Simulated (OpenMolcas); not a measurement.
**OH (SMILES [OH]), step by step**

Wanted: a single-point energy (doublet OH, ROHF/ANO-RCC-MB), then a single-point energy (doublet OH, CASSCF(7,5)/ANO-RCC-VDZP), then the energy (doublet OH, CASPT2(7,5)/ANO-RCC-VDZP), then the energy (quartet OH, CASPT2(7,5)/ANO-RCC-VDZP) of HO. 

Program for the calculation: OpenMolcas 26.06.

**Experimental background.**

The best established values for the free radical concern the A ²Σ⁺–X ²Π transition. Comb-referenced laser-induced fluorescence on a cold molecular beam puts the v = 0 origin of A at 971954529.2 MHz for ¹⁶OH and at 973940524.8 MHz for ¹⁶OD, the latter with errors of 0.021 and 0.062 MHz [1]. These are origins of an effective Hamiltonian written in N². The stretch is softer in A than in X, so zero-point energy lowers the origin by roughly 280 cm⁻¹ in OH and 200 cm⁻¹ in OD relative to the difference between the potential minima.

For OD, a fit to earlier term values gives 32528.873 cm⁻¹, counted from the lowest X level [2]. This is about 42 cm⁻¹ above the beam value because the zero of energy differs.

The rotational constants of A (v = 0) are 508601.5809 ± 0.0053 MHz for OH and 271124.841 ± 0.013 MHz for OD [1]. For X (v = 0), a global fit from earlier work gives 555661.4693 and 296158.6891 MHz [1], while another set based on earlier data has 18.5504 and 9.8831 cm⁻¹ [2]. The two OH values differ by about 0.016 cm⁻¹, probably through the form of the Hamiltonian. The spin-orbit constant of X in OH, also from earlier data, is −139.0746 cm⁻¹ [2].

Hyperfine constants of A (v = 0) come from fits that join the beam lines to earlier splittings. For the proton, b_F is 772.077 ± 0.026 MHz and c is 161.732 ± 0.068 MHz; for the deuteron they are 118.468 ± 0.020 and 24.863 ± 0.056 MHz, with eQq₀ = 0.277 ± 0.026 MHz [1]. The ratios of H to D, near 6.5, are those expected from the nuclear moments.

The D ²Σ⁻ state was measured by vacuum-ultraviolet Fourier-transform absorption in discharges through water vapour and helium. Counted from the lowest X level, its v = 0 and v = 1 origins are 81798.3457 ± 0.0084 and 84361.745 ± 0.033 cm⁻¹ in OH, and 81904.8700 ± 0.0092 and 83813.5024 ± 0.0059 cm⁻¹ in OD [2]. The vibrational intervals are thus 2563.40 and 1908.63 cm⁻¹. In OD, B is 8.22893 ± 0.00045 cm⁻¹ for v = 0 and 8.0568 ± 0.0059 cm⁻¹ for v = 1 [2].

Matrix values are less direct. The OH stretch lies at 3548.5 cm⁻¹ in irradiated, carbon-doped solid argon at 10 K [4]. A harmonic frequency for the free radical should be roughly 190 cm⁻¹ higher, mostly through anharmonicity, with some 20 cm⁻¹ due to the matrix. In solid neon at 7 K, OH from photolysed trace water shows sharp lines at 308 and 283 nm [3], which match the 0–0 and 1–0 bands of A–X.

The most doubtful value for structural comparison is B = 15.201 ± 0.014 cm⁻¹ for D (v = 0) in OH, a locally perturbed level fitted with higher-order terms [2]. It is about two per cent below what mass scaling from OD gives.

Sources

[1] "Precision spectra of $A\, ^2\Sigma^+,v'=0 \leftarrow X\, ^2\Pi_{3/2},v''=0,J''=3/2$ transitions in $^{16}$OH and $^{16}$OD" (2018, arXiv:1805.10194)
[2] "High-resolution one-photon absorption spectroscopy of the $D\,{}^2\Sigma^- \leftarrow X\,{}^2\Pi$ system of radical OH and OD" (2017, arXiv:1709.02509)
[3] "Can neutral and ionized PAHs be carriers of the UV extinction bump and the diffuse interstellar bands?" (2011, arXiv:1108.2972)
[4] "Laboratory experiments on the low temperature formation of carbonaceous grains in the ISM" (2017, arXiv:1710.08445)

The runs below aren't set against these values.

## (1) The system as given

The species is OH (2 atoms), meant as a doublet with charge 0. SMILES: `[OH]`. Geometry: relaxed at PBE0-D4/def2-TZVP.

Bond lengths: O1–H2 0.973 Å.

## (2) A single-point energy at ROHF/ANO-RCC-MB (DKH2) (run 1)

Input file step1.input:

```
* HO Hartree-Fock
>>> EXPORT MOLCAS_PRINT=2
&GATEWAY
Coord
2
angstrom
O        0.415880      -0.133150       0.214550
H       -0.415880       0.133150      -0.214550
Basis
ANO-RCC-MB
Group
NoSym
&SEWARD
&SCF
UHF
Spin
2
PrOrbitals
0
&RASSCF
FileOrb
$Project.UnaOrb
Spin
2
Nactel
1 0 0
Inactive
4
Ras2
1
OutOrbitals
Canonical
OrbListing
Nothing
```

Started as:

```bash
export MOLCAS_MEM=1860
pymolcas step1.input > step1.log
```

Standard output:

```text
--- Start Module: gateway ---
[...]
--- Stop Module: gateway /rc=_RC_ALL_IS_WELL_ ---
[...]
      Basis functions            6
[...]
--- Start Module: scf ---
[...]
       Convergence after   8 Iterations
[...]
::    Total SCF energy                                -75.4040669088
[...]
      Total spin, S                                     0.5012201391
[...]
--- Stop Module: scf /rc=_RC_ALL_IS_WELL_ ---
--- Start Module: rasscf ---
[...]
      Number of active orbitals                  1
[...]
      Spin quantum number                      0.5
[...]
      Active orbitals                            1
[...]
      Number of CSFs                             1
[...]
      Number of root(s) required                 1
[...]
      Convergence after  5 iterations
[...]
      printout of CI-coefficients larger than  0.05 for root  1
      energy=     -75.403223
      conf/sym  1     Coeff  Weight
             1  u   1.00000 1.00000
      Natural orbitals and occupation numbers for root  1
      sym 1:   1.000000
      ************************************************************************************************************************
      *                                                    Final results                                                     *
[...]
::    RASSCF root number  1 Total energy:    -75.40322292
[...]
      Total electronic charge=    9.000000
      Total            charge=   -0.000000
[...]
      Dipole Moment (debye):
      Origin of the operator (angstrom)=    0.3666   -0.1174    0.1891
                   X= -1.5089E+00               Y=  4.8309E-01               Z= -7.7842E-01           Total=  1.7652E+00
      Quadrupole Moment (debye*angstrom):
[...]
--- Stop Module: rasscf /rc=_RC_ALL_IS_WELL_ ---
[...]
```

It took 3.9 s on 1 thread of Intel Xeon Platinum 8259CL at 2.50GHz (Skylake/Cascade Lake), shared host; peak memory 0.37 GiB.

## (3) A single-point energy at CASSCF(7,5)/ANO-RCC-VDZP (DKH2, RICD fitting) (run 2)

Input file step2.inp:

```
>>> EXPORT MOLCAS_PRINT=2
&GATEWAY
COORD
2
angstrom
O        0.415880      -0.133150       0.214550
H       -0.415880       0.133150      -0.214550
BASIS=ANO-RCC-MB
GROUP=NoSym
&SEWARD
&RASSCF
FILEORB=$CurrDir/step1.RasOrb
SPIN=2
NACTEL=7 0 0
INACTIVE=1
RAS2=5
ORBLISTING=Nothing
>>> COPY $Project.RunFile RUNFIL1
>>> COPY $Project.RasOrb INPORB
&GATEWAY
COORD
2
angstrom
O        0.415880      -0.133150       0.214550
H       -0.415880       0.133150      -0.214550
BASIS=ANO-RCC-VDZP
GROUP=NoSym
RICD
&SEWARD
>>> COPY $Project.RunFile RUNFIL2
&EXPBAS
&RASSCF
FILEORB=$Project.ExpOrb
SPIN=2
NACTEL=7 0 0
INACTIVE=1
RAS2=5
ORBLISTING=Nothing
```

Started as:

```bash
export MOLCAS_MEM=1860
pymolcas step2.inp > step2.log
```

Standard output:

```text
--- Start Module: gateway ---
[...]
--- Stop Module: gateway /rc=_RC_ALL_IS_WELL_ ---
[...]
      Basis functions            6
[...]
      Number of active orbitals                  5
[...]
      Spin quantum number                      0.5
[...]
      Active orbitals                            5
[...]
      Number of CSFs                            40
[...]
      Number of root(s) required                 1
[...]
      Convergence after  4 iterations
[...]
      printout of CI-coefficients larger than  0.05 for root  1
      energy=     -75.425161
      conf/sym  11111     Coeff  Weight
             1  222u0  -0.66335 0.44004
             3  22u20  -0.73880 0.54583
            22  202u2  -0.07209 0.00520
            35  20u22  -0.08029 0.00645
      Natural orbitals and occupation numbers for root  1
      sym 1:   1.998935   1.975263   1.000000   1.999455   0.026347
      ************************************************************************************************************************
      *                                                    Final results                                                     *
[...]
::    RASSCF root number  1 Total energy:    -75.42516077
[...]
      Basis functions           19
[...]
--- Start Module: expbas ---
[...]
--- Start Module: rasscf ---
[...]
      Convergence after 10 iterations
[...]
      Natural orbitals and occupation numbers for root  1
      sym 1:   1.998903   1.977173   1.000000   1.999711   0.024213
      ************************************************************************************************************************
      *                                                    Final results                                                     *
[...]
::    RASSCF root number  1 Total energy:    -75.49201610
[...]
      Total electronic charge=    9.000000
      Total            charge=   -0.000000
[...]
```

Wall time 5.1 s (1 thread of Intel Xeon Platinum 8259CL at 2.50GHz (Skylake/Cascade Lake), shared host); peak memory 0.37 GiB.

Run 3 isn't shown in full; the table further down has it.

## (4) The quartet: a single-point energy at CASPT2(7,5)/ANO-RCC-VDZP (DKH2, RICD fitting, ipea shift 0.25 Eh, pt2 variant SS) (run 4)

Input file step4.inp:

```
&GATEWAY
Coord
2
angstrom
O        0.415880      -0.133150       0.214550
H       -0.415880       0.133150      -0.214550
Basis = ANO-RCC-VDZP
Group = NoSym
RICD
&SEWARD
&RASSCF
FileOrb = $CurrDir/step2.RasOrb
Spin = 4
Nactel = 7 0 0
Inactive = 1
Ras2 = 5
OrbListing = Nothing
&CASPT2
Imaginary = 0.2
```

Started as:

```bash
export MOLCAS_MEM=1860
pymolcas step4.inp > step4.log
```

Standard output:

```text
--- Start Module: gateway ---
[...]
--- Stop Module: gateway /rc=_RC_ALL_IS_WELL_ ---
[...]
      Basis functions           19
[...]
--- Start Module: rasscf ---
[...]
      Number of active orbitals                  5
[...]
      Spin quantum number                      1.5
[...]
      Active orbitals                            5
[...]
      Number of CSFs                            10
[...]
      Number of root(s) required                 1
[...]
      Convergence after 10 iterations
[...]
      printout of CI-coefficients larger than  0.05 for root  1
      energy=     -75.232395
      conf/sym  11111     Coeff  Weight
             1  22uuu   1.00000 1.00000
      Natural orbitals and occupation numbers for root  1
      sym 1:   2.000000   2.000000   1.000000   1.000000   1.000000
      ************************************************************************************************************************
      *                                                    Final results                                                     *
[...]
::    RASSCF root number  1 Total energy:    -75.23239512
[...]
      Total electronic charge=    9.000000
      Total            charge=   -0.000000
[...]
      Dipole Moment (debye):
      Origin of the operator (angstrom)=    0.3666   -0.1174    0.1891
                   X=  1.9953E+00               Y= -6.3883E-01               Z=  1.0294E+00           Total=  2.3343E+00
      Quadrupole Moment (debye*angstrom):
[...]
--- Stop Module: rasscf /rc=_RC_ALL_IS_WELL_ ---
[...]
--- Start Module: caspt2 ---
[...]
      E2 (Variational):          -0.1228808914
      Total energy:             -75.3552760073
[...]
      Reference weight:           0.96708
[...]
::    CASPT2 Root  1     Total energy:    -75.35527601
[...]
--- Stop Module: caspt2 /rc=_RC_ALL_IS_WELL_ ---
[...]
```

It took 2.8 s on 1 thread of Intel Xeon Platinum 8259CL at 2.50GHz (Skylake/Cascade Lake), shared host; peak memory 0.084 GiB.

## (5) Overview of the runs

```
run                                                                              level  integral approximation   active rule     partner  energy (Eh)  dipole moment (D) of the reference  wall time
  1                                                             ROHF/ANO-RCC-MB (DKH2)                    none             –        base   -75.403223                                1.77      3.9 s
  2                                      CASSCF(7,5)/ANO-RCC-VDZP (DKH2, RICD fitting)                    RICD  full valence        base   -75.492016                                1.63      5.1 s
  3  CASPT2(7,5)/ANO-RCC-VDZP (DKH2, RICD fitting, ipea shift 0.25 Eh, pt2 variant SS)                    RICD  full valence        base   -75.627550                                1.63      3.9 s
  4  CASPT2(7,5)/ANO-RCC-VDZP (DKH2, RICD fitting, ipea shift 0.25 Eh, pt2 variant SS)                    RICD  full valence  other spin   -75.355276                                2.33      2.8 s
```

## (6) Results

| quantity | value |
| --- | --- |
| quartet: total energy | -75.35528 Eh |
| quartet: dipole moment (CASSCF density) | 2.33 D |
| vertical energy of the quartet above the doublet | 7.409 eV |

**Reading.** At this shape the quartet lies 7.41 eV (171 kcal/mol) above the doublet. In run 1 the basis is minimal, so the values are rough. All runs together took 16 s, the longest 5.1 s.
